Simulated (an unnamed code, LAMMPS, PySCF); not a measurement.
## How well does each level of theory give the bulk modulus B0 of rock-salt MgO?

Reference value: 170 GPa (measured, 0 K value with the zero-point phonon effect removed; as tabulated in Mejia-Rodriguez and Trickey (2018), arXiv:1807.09216).

```tsv
level (code)	value (GPa)	cell (Å³/atom)	error (%)
ionic model catlow1992 (shell model, LAMMPS)	211	9.54	+24
LDA (unnamed code)	172	9.00	+1.2
PBE (unnamed code)	149	9.62	-12.4
r²SCAN (unnamed code)	167	9.29	-1.8
HSE06 (unnamed code)	167	9.27	-1.8
Hartree–Fock (PySCF)	183 ± 5	9.14	+7.6
MP2 (PySCF)	153 ± 5	9.55	-10.0
```

Leaving aside ionic model catlow1992, which can be fitted to such values or carry a doubt: Nearest, and too close to rank with a margin of 1.9 % (twice that across the reference) picked here for doubts on the reference and the settings: LDA (+1.2 %), r²SCAN (-1.8 %), HSE06 (-1.8 %). PBE (-12.4 %) and MP2 (-10.0 %) have the largest errors, too close to rank within MP2's bar; nor do the bars settle whether MP2 or Hartree–Fock (+7.6 %) is farther off. Within 15 %: LDA, PBE, r²SCAN, HSE06, Hartree–Fock, MP2. Of the first-principles levels, DFT without exact exchange would do here: LDA and r²SCAN closely, PBE only where an error of up to 15 % is acceptable.

A ± on a computed value is a rough bar: the spread of its extrapolation, a floor set from checks against published values, or a statistical error. Each level is taken at its own relaxed cell. Cutoffs and k meshes differ between the levels. The unnamed code's density-functional and Hartree–Fock values are scalar-relativistic unless marked +SOC, with PAW data made under PBE.

Empirical potentials (ionic model catlow1992) are fitted to chosen data, which need not cover the solid at hand: agreement can be built in, and what lay outside the fit can be far off.

Differences are worked out from the printed values.

The unnamed code is a first-principles code.
